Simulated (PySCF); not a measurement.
**One shape, several levels: SiH2 (SMILES [H][Si][H])**

We compute a comparison of 6 runs (B3LYP/SBKJC, SVWN5/SBKJC, r2SCAN/SBKJC, MP2/SBKJC, CCSD(T)/SBKJC, UCCSD(T)/SBKJC) of SiH2. Input form: a Python script.

The calculation is run with PySCF 2.14.0.

9 further runs of the same task are left out: 9 set aside as unsound or not needed.

**1. Starting point**

SiH2 has 3 atoms, charge 0, and is taken as a singlet. SMILES: `[H][Si][H]`. The Si1–H3 distance was set to 2.228 Å, away from the relaxed value. At this shape a bond of the SMILES string is far longer than usual.

Bond lengths: Si1–H2 1.486 Å. A long bond or contact: Si1–H3 2.228 Å.

**2. A single-point energy at B3LYP/SBKJC (core potential) (run 1)**

Contents of input.py:

```python
from pyscf import gto, dft

system = gto.M(
    atom=[
    ('Si', (0.565533, -0.026324, -1.142676)),
    ('H', (1.670543, -0.038174, -0.149566)),
    ('H', (-1.115450, 0.028170, 0.318290)),
],
    ecp={'Si': 'sbkjc'},
    max_memory=1860,
    basis='sbkjc',
    spin=0,
    charge=0,
    verbose=3,
)

ks = dft.RKS(system, xc='b3lyp')
ks.conv_tol = 1e-10
ks.grids.level = 5
ks.kernel()
if not ks.converged:
    ks = ks.newton().run(ks.mo_coeff, ks.mo_occ)

e_final = ks.e_tot
print('Final energy', e_final)
```

Launch:

```bash
$ OMP_NUM_THREADS=1 python input.py
```

What it wrote:

```text
converged SCF energy = -4.91680760585547
Final energy -4.91680760585547
```

Wall time 0.98 s (1 thread of Arm Neoverse V2, shared host); peak memory 0.15 GiB.

**3. The energy at SVWN5/SBKJC (core potential) (run 2)**

Contents of job.py:

```python
from pyscf import gto, dft

mol = gto.M(
    atom='''
Si     0.565533    -0.026324    -1.142676
H      1.670543    -0.038174    -0.149566
H     -1.115450     0.028170     0.318290
''',
    basis='sbkjc',
    ecp={'Si': 'sbkjc'},
    max_memory=1860,
    verbose=4,
)

calc0 = dft.RKS(mol)
calc0.xc = 'svwn'
calc0.grids.level = 5
calc0.conv_tol = 1e-10
calc0.kernel()
if not calc0.converged:
    calc0 = calc0.newton().run(calc0.mo_coeff, calc0.mo_occ)

etot = calc0.e_tot
print('Final energy', etot)
```

Launch:

```bash
$ OMP_NUM_THREADS=1 python job.py
```

What it wrote:

```text
PySCF version 2.14.0

[INPUT] num. atoms = 3
[INPUT] num. electrons = 6
[INPUT] charge = 0
[INPUT] spin (= nelec alpha-beta = 2S) = 0
[INPUT] symmetry False subgroup None
[INPUT] Mole.unit = angstrom
[INPUT] Symbol           X                Y                Z      unit          X                Y                Z       unit  Magmom
[INPUT]  1 Si     0.565533000000  -0.026324000000  -1.142676000000 AA    1.068702484404  -0.049745150503  -2.159344689114 Bohr   0.0
[INPUT]  2 H      1.670543000000  -0.038174000000  -0.149566000000 AA    3.156868749309  -0.072138405079  -0.282638777547 Bohr   0.0
[INPUT]  3 H     -1.115450000000   0.028170000000   0.318290000000 AA   -2.107895005646   0.053233584929   0.601480928188 Bohr   0.0

nuclear repulsion = 2.56207441541749
number of shells = 8
number of NR pGTOs = 22
number of NR cGTOs = 12
basis = sbkjc
ecp = {'Si': 'sbkjc'}

******** <class 'pyscf.dft.rks.RKS'> ********
method = RKS
initial guess = minao
damping factor = 0
level_shift factor = 0
DIIS = <class 'pyscf.scf.diis.CDIIS'>
diis_start_cycle = 1
diis_space = 8
diis_damp = 0
SCF conv_tol = 1e-10
SCF conv_tol_grad = None
SCF max_cycles = 50
direct_scf = True
direct_scf_tol = 1e-13
XC library pyscf.dft.libxc version 7.0.0
    S. Lehtola, C. Steigemann, M. J.T. Oliveira, and M. A.L. Marques.,  SoftwareX 7, 1–5 (2018)
XC functionals = svwn
    P. A. M. Dirac.,  Math. Proc. Cambridge Philos. Soc. 26, 376 (1930)
    F. Bloch.,  Z. Phys. 57, 545 (1929)
    S. H. Vosko, L. Wilk, and M. Nusair.,  Can. J. Phys. 58, 1200 (1980)
radial grids:
    Treutler-Ahlrichs [JCP 102, 346 (1995); DOI:10.1063/1.469408] (M4) radial grids

becke partition: Becke, JCP 88, 2547 (1988); DOI:10.1063/1.454033
pruning grids: <function nwchem_prune>
grids dens level: 5
symmetrized grids: False
atomic radii adjust function: <function treutler_atomic_radii_adjust>
small_rho_cutoff = 0
Set gradient conv threshold to 1e-05
Initial guess from minao.
tot grids = 90632
init E= -4.48338491109144
  HOMO = -0.161598933504192  LUMO = -0.0751479284216657  gap/eV = 2.35245
cycle= 1 E= -4.80598239604755  delta_E= -0.323  |g|= 0.279  |ddm|= 1.88
  HOMO = -0.232614406099864  LUMO = -0.224873714071656  gap/eV = 0.21063
cycle= 2 E= -4.67891768199129  delta_E= 0.127  |g|= 0.418  |ddm|= 1.36
  HOMO = -0.2088561019954  LUMO = -0.159629734820547  gap/eV = 1.33952
cycle= 3 E= -4.86011134979148  delta_E= -0.181  |g|= 0.0646  |ddm|= 1.03
  HOMO = -0.208181148641056  LUMO = -0.160927834293738  gap/eV = 1.28583
cycle= 4 E= -4.86335727610425  delta_E= -0.00325  |g|= 0.0144  |ddm|= 0.146
  HOMO = -0.210996801106062  LUMO = -0.163433133075885  gap/eV = 1.29427
cycle= 5 E= -4.86346462251177  delta_E= -0.000107  |g|= 0.00513  |ddm|= 0.046
  HOMO = -0.210873083334323  LUMO = -0.163732589045201  gap/eV = 1.28276
cycle= 6 E= -4.86348302185985  delta_E= -1.84e-05  |g|= 0.00136  |ddm|= 0.0104
  HOMO = -0.210841593775444  LUMO = -0.163758619488734  gap/eV = 1.28119
cycle= 7 E= -4.86348446067917  delta_E= -1.44e-06  |g|= 0.000261  |ddm|= 0.00233
  HOMO = -0.21085233159125  LUMO = -0.163784210342284  gap/eV = 1.28079
cycle= 8 E= -4.86348451228197  delta_E= -5.16e-08  |g|= 3.01e-05  |ddm|= 0.000432
  HOMO = -0.210854062391147  LUMO = -0.163787085268996  gap/eV = 1.28076
cycle= 9 E= -4.86348451298802  delta_E= -7.06e-10  |g|= 5.67e-06  |ddm|= 5.32e-05
  HOMO = -0.210853988028915  LUMO = -0.163787449608188  gap/eV = 1.28075
cycle= 10 E= -4.86348451301288  delta_E= -2.49e-11  |g|= 5.47e-08  |ddm|= 1.04e-05
  HOMO = -0.210853990704158  LUMO = -0.163787459649709  gap/eV = 1.28075
Extra cycle  E= -4.86348451301288  delta_E= 4.44e-15  |g|= 1.23e-07  |ddm|= 3.7e-07
converged SCF energy = -4.86348451301288
Final energy -4.863484513012877
```

Run time: 0.86 s. Hardware: 1 thread of Arm Neoverse V2, shared host; peak memory 0.13 GiB.

**4. The energy at r2SCAN/SBKJC (core potential) (run 3)**

Contents of run.py:

```python
from pyscf import gto, dft

system = gto.M(
    atom='''
Si     1.068702    -0.049745    -2.159345
H      3.156869    -0.072138    -0.282639
H     -2.107895     0.053234     0.601481
''',
    verbose=3,
    max_memory=1860,
    unit='bohr',
    basis='sbkjc',
    ecp={'Si': 'sbkjc'},
)

mf = dft.RKS(system)
mf.xc = 'r2scan'
mf.conv_tol = 1e-10
mf.grids.level = 5
mf.kernel()
if not mf.converged:
    mf = mf.newton().run(mf.mo_coeff, mf.mo_occ)

e_final = mf.e_tot
print('E = %.10f Eh' % e_final)
```

Launch:

```bash
$ OMP_NUM_THREADS=1 python run.py
```

What it wrote:

```text
converged SCF energy = -4.90485569629532
E = -4.9048556963 Eh
```

Wall time 1.3 s (1 thread of Arm Neoverse V2, shared host); peak memory 0.15 GiB.

Runs 4 to 5 aren't shown in full; the table further down has their settings and results.

**5. A single-point energy at UCCSD(T)/SBKJC (core potential) (run 6)**

Contents of input.py:

```python
from pyscf import gto, scf, cc

system = gto.M(
    atom=[
    ('Si', (0.565533, -0.026324, -1.142676)),
    ('H', (1.670543, -0.038174, -0.149566)),
    ('H', (-1.115450, 0.028170, 0.318290)),
],
    verbose=4,
    spin=0,
    ecp={'Si': 'sbkjc'},
    charge=0,
    basis='sbkjc',
    max_memory=1860,
)

mf = scf.UHF(system)
mf.conv_tol = 1e-10
mf.kernel()
if not mf.converged:
    mf = mf.newton().run(mf.mo_coeff, mf.mo_occ)
for _ in range(3):
    mo, _, stable, _ = mf.stability(return_status=True)
    if stable:
        break
    mf.kernel(mf.make_rdm1(mo, mf.mo_occ))

mycc = cc.CCSD(mf)
mycc.kernel()
e_t = mycc.ccsd_t()
e_tot = mycc.e_tot + e_t
print('E = %.10f Eh' % e_tot)
```

Launch:

```bash
$ OMP_NUM_THREADS=1 python input.py
```

What it wrote:

```text
PySCF version 2.14.0

[INPUT] num. atoms = 3
[INPUT] num. electrons = 6
[INPUT] charge = 0
[INPUT] spin (= nelec alpha-beta = 2S) = 0
[INPUT] symmetry False subgroup None
[INPUT] Mole.unit = angstrom
[INPUT] Symbol           X                Y                Z      unit          X                Y                Z       unit  Magmom
[INPUT]  1 Si     0.565533000000  -0.026324000000  -1.142676000000 AA    1.068702484404  -0.049745150503  -2.159344689114 Bohr   0.0
[INPUT]  2 H      1.670543000000  -0.038174000000  -0.149566000000 AA    3.156868749309  -0.072138405079  -0.282638777547 Bohr   0.0
[INPUT]  3 H     -1.115450000000   0.028170000000   0.318290000000 AA   -2.107895005646   0.053233584929   0.601480928188 Bohr   0.0

nuclear repulsion = 2.56207441541749
number of shells = 8
number of NR pGTOs = 22
number of NR cGTOs = 12
basis = sbkjc
ecp = {'Si': 'sbkjc'}

[... 73 lines left out ...]
converged SCF energy = -4.73920270689221  <S^2> = 1.2133405e-11  2S+1 = 1
[... 72 lines left out ...]
converged SCF energy = -4.74335101515688  <S^2> = 0.35586713  2S+1 = 1.5567493
[... 88 lines left out ...]
converged SCF energy = -4.74382496543359  <S^2> = 0.4953187  2S+1 = 1.7266368
[... 13 lines left out ...]
Init t2, MP2 energy = -0.0352941630132587
[... 27 lines left out ...]
UCCSD converged
[... 2 lines left out ...]
E = -4.8165818757 Eh
```

Run time: 0.78 s. Hardware: 1 thread of Arm Neoverse V2, shared host; peak memory 0.13 GiB.

**6. Overview of the runs**

```
run                            level  integration grid  frozen core orbitals  energy (Eh)  dipole moment (D) of the reference  HOMO energy (eV)  LUMO energy (eV)  wall time
  1     B3LYP/SBKJC (core potential)                 5                     –    -4.916808                                1.47             -6.55             -3.67     0.98 s
  2     SVWN5/SBKJC (core potential)                 5                     –    -4.863485                                1.36             -5.74             -4.46     0.86 s
  3    r2SCAN/SBKJC (core potential)                 5                     –    -4.904856                                1.45             -5.98             -4.22      1.3 s
  4       MP2/SBKJC (core potential)                 –                     0    -4.787558                                1.68             -8.84             -0.40      0.5 s
  5   CCSD(T)/SBKJC (core potential)                 –                     0    -4.816679                                1.68             -8.84             -0.40     0.52 s
  6  UCCSD(T)/SBKJC (core potential)                 –                     0    -4.816582                                1.28             -8.51             -0.27     0.78 s
```

**7. Outcome**

| quantity | value |
| --- | --- |
| run 6: total energy | -4.81658 Eh |
| run 6: dipole moment (Hartree–Fock density) | 1.28 D |
| run 6: HOMO energy (Hartree–Fock orbitals) | -8.51 eV |
| run 6: LUMO energy (Hartree–Fock orbitals) | -0.27 eV |
| run 6: HOMO–LUMO gap (Hartree–Fock orbitals) | 8.24 eV |
| run 6: correlation energy | -72.8 mEh |
| run 6: (T) correction | -0.78 mEh |
| run 6: ⟨S²⟩ of the reference determinant | 0.495 |
| run 6: T1 diagnostic | 0.124 |

**Reading.** Over runs 1, 2, 3 the dipole moment (its size) runs from 1.36 D (SVWN5/SBKJC) to 1.47 D (B3LYP/SBKJC). Over runs 1, 2, 3 the HOMO–LUMO gap runs from 1.28 eV (SVWN5/SBKJC) to 2.88 eV (B3LYP/SBKJC). Totals of different functionals can't be ranked against each other. Spin contamination of the reference: run 6 ⟨S²⟩ = 0.50. All runs together took 4.9 s, the longest 1.3 s.
